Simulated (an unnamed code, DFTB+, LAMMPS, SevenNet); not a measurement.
**How well does each level of theory give the elastic constant C12 of fcc Rh?**

Reference value: 194 GPa (measured, temperature not stated, not corrected to a static lattice; as tabulated in Mehl and Papaconstantopoulos (1996), arXiv:mtrl-th/9602003).

```
level (code)                   value (GPa)  cell (Å³/atom)  difference (%)
-----------------------------  -----------  --------------  --------------
MEAM library.meam-Rh (LAMMPS)          192           13.72            -1.0
GFN1-xTB as cut by DFTB+               137           14.34             -29
SevenNet-0                             228           14.26           +17.5
LDA (unnamed code)                           225           13.22           +16.0
PBE (unnamed code)                           179           14.04            -7.7
r²SCAN (unnamed code)                        199           13.72            +2.6
HSE06 (unnamed code)                         201           13.49            +3.6
```

The reference's temperature isn't stated, so close values are not ranked against it. Off by more than 25 %, or 35 % on the side where a correction would as a rule narrow the miss (bounds picked here): GFN1-xTB as cut by DFTB+ (-29 %).

The reference isn't brought to a static lattice, while the calculations are for one, so the differences are not the levels' errors alone. The crystal itself was run without spin with LDA, PBE, r²SCAN, HSE06; a magnetic state was not tried in these runs. GFN1-xTB as cut by DFTB+: the method was fitted mainly to molecules. GFN1-xTB as cut by DFTB+: codes differ in how they cut the long-range tail of xTB's charge interaction in a crystal, so the value belongs to this code. HSE06: hybrids on metals are sensitive to the k mesh. Each level is taken at its own relaxed cell. Cutoffs and k meshes differ between the levels. The unnamed code's density-functional and Hartree–Fock values are scalar-relativistic unless marked +SOC, with PAW data made under PBE.

Empirical potentials (MEAM library.meam-Rh) are fitted to chosen data: where that held the value shown, agreement is built in, and what lay outside the fit can be far off. Machine-learned potentials (SevenNet-0) are trained on DFT data: a solid inside that data is no test of them.

Differences are worked out from the printed values.

The unnamed code is a quantum-chemistry and plane-wave program.
